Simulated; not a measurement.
According to the unnamed program at the PBE level (PAW), SiNi2 in the orthorhombic phase (Pnma; Si on 4c, Ni on 4c, Ni on 4c) relaxes to a = 5.028 Å, b = 3.729 Å, c = 7.071 Å. Its formation energy from the elements is -0.55 eV/atom, with no fitted shifts.

Electronic character: metallic (no gap). The magnetic state found is non-magnetic (starting moments vanished).

An equation-of-state fit gives a bulk modulus of 181 GPa. The elastic constants imply a Debye temperature near 450 K. The highest mode at Γ lies at 378 cm⁻¹. Bader charges are Si +0.47, Ni -0.31 to -0.15 e.

Measured, for comparison: ΔH_f (eV/atom) -0.52 [room temperature; 298 K; as given in Amanda Wang, Ryan Kingsbury, Matthew McDermott et al., Scientific Reports (2021), doi:10.1038/s41598-021-94550-5] against -0.55. The calculation is for a static lattice.

Symmetry was held in the PBE relaxation. The workflow began spin-polarised and lost its moments. As this level gives no gap, shear constants depend on the k-mesh and smearing (Fermi–Dirac, 0.1 eV here). As this level gives no gap, phonon frequencies hold no LO–TO term and depend on the k-mesh and smearing (Fermi–Dirac, 0.1 eV here). On the denser mesh and wider smearing of the elastic run this cell carries a stress of 0.3 GPa. The references are the lowest solids computed at this level, not always the standard phases.

Potentials: the later of the program's two PAW sets.
